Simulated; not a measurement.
**Rock-salt SrTe**

Method: PBE-D3(BJ) (PAW).

Run with plane-wave cutoff 520 eV, 10×10×10 k mesh, Fermi–Dirac smearing 0.01 eV, scalar-relativistic PAW data made under PBE.

Cell: relaxed at this level.

```json
{
  "volume_per_atom": "36.22 Å³/atom",
  "bulk modulus B0": "35.8 GPa",
  "lattice_constant_a": "6.617 Å",
  "band_gap": "1.67 eV",
  "smallest_direct_gap_on_the_k_points_sampled": "2.42 eV",
  "Γ–Γ gap": "2.95 eV",
  "pressure derivative B′ of the bulk modulus": "4.2"
}
```

Measured, for comparison: equilibrium volume per atom 36.91 Å³/atom, bulk modulus 39.5 GPa (temperature not stated, not corrected to a static lattice; as tabulated in Roshan et al. (2021), arXiv:2110.13857); lattice constant a 6.659 Å (temperature not stated, not corrected to a static lattice, our sources range from 6.640 to 6.659; as tabulated in Roshan et al. (2021), arXiv:2110.13857). Computed (rounded) less measured: equilibrium volume per atom -1.9 %, bulk modulus -9 %, lattice constant a -0.6 % (-0.3 % to -0.6 % over the range). A static lattice is as a rule a little smaller and stiffer than an uncorrected measurement, which narrows the difference in the equilibrium volume per atom, lattice constant a and would widen misses of the other sign.

Spin–orbit coupling is not included; with these elements it can move the gap by several tenths of an eV or more.

Computed values are for the static lattice.
